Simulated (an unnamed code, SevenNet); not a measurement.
Zinc-blende BP, formation enthalpy

Reference value: -0.599 ± 0.03 eV/atom (measured, 298 K, copied from a table, unchecked, no zero-point or thermal correction; as tabulated in Wang et al. (2021), doi:10.1038/s41598-021-94550-5).

```tsv
level (code)	value (eV/atom)	difference (eV/atom)
SevenNet-l3i5	-0.424	+0.175
LDA (unnamed code)	-0.453	+0.146
PBE (unnamed code)	-0.429	+0.170
PBEsol (unnamed code)	-0.442	+0.157
PBE-D3(BJ) (unnamed code)	-0.468	+0.131
PBE-D4 (unnamed code)	-0.478	+0.121
rVV10 (unnamed code)	-0.425	+0.174
r²SCAN (unnamed code)	-0.484	+0.115
r²SCAN-D4 (unnamed code)	-0.505	+0.094
r²SCAN+rVV10 (unnamed code)	-0.495	+0.104
HSE06 (unnamed code)	-0.493	+0.106
PBE0 (unnamed code)	-0.494	+0.105
```

The calculations take α-boron and black phosphorus as the elements, while thermochemical tables take β-boron and mostly white phosphorus. Black phosphorus is more stable than white, so an enthalpy tabulated against white phosphorus is more negative than one against black. This alone can make up much of the differences above, so they don't rank the levels.

The reference isn't brought to a static lattice, while the calculations are for one, so the differences are not the levels' errors alone.  Values are at the level's own relaxed cell; HSE06 at the r²SCAN cell; PBE0 at the r²SCAN cell. The unnamed code's density-functional and Hartree–Fock values are scalar-relativistic unless marked +SOC, with PAW data made under PBE.

Machine-learned potentials (SevenNet-l3i5) are trained on DFT data: a solid inside that data is no test of them.

Differences are worked out from the printed values.

The unnamed code is a first-principles code.
